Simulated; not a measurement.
According to PBE in a plane-wave PAW code, WC in the hexagonal phase (P-6m2; W on 1a, C on 1f) relaxes to a = 2.922 Å, c = 2.847 Å. C has 6 nearest neighbours from 2.21 Å (trigonal prismatic). Against the elements it lies at -0.15 eV/atom, with no fitted shifts.

Electronic character: metallic (no gap).

The bulk modulus is 381 GPa.

Measured, for comparison: ΔH_f (eV/atom) -0.21 [room temperature; 298 K; as given in Amanda Wang, Ryan Kingsbury, Matthew McDermott et al., Scientific Reports (2021), doi:10.1038/s41598-021-94550-5] against -0.15. The calculation is for a static lattice.

The PBE relaxation kept the symmetry of its start. The run is not spin-polarised. The references are the lowest solids computed at this level, not always the standard phases. Scalar-relativistic: spin–orbit coupling is off unless named, which matters more the heavier the elements.

Potentials: the later of the program's two PAW sets.
